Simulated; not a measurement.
Results of PBEsol (PAW) for chalcopyrite AgAlS₂.

Numerical settings: plane-wave cutoff 520 eV, 8×8×8 k mesh, Fermi–Dirac smearing 0.01 eV, no spin polarisation, scalar-relativistic PAW data made under PBE.

The cell is scaled about its equilibrium volume:

Shape and atoms are relaxed at each volume.

```tsv
V (Å³/atom)	P (GPa)	direct gap at Γ (eV)	c (Å)	a (Å)
19.855	3.35	1.958	10.273	5.561
20.269	1.58	1.886	10.364	5.594
20.682	0.00	1.817	10.449	5.628
21.096	-1.41	1.752	10.532	5.661
21.509	-2.66	1.691	10.610	5.695
```

A straight line through the gaps at Γ against ln V gives a volume deformation potential dE_g(Γ)/d ln V of -3.3 eV: the gap at Γ widens under compression.

Measured, for comparison: band gap 3.6 eV (temperature not stated, not corrected to a static lattice, direct or pseudo-direct at Γ; as tabulated in Ghosh et al. (2024), arXiv:2401.16805).

Spin–orbit coupling is not included.

The program is a first-principles code.
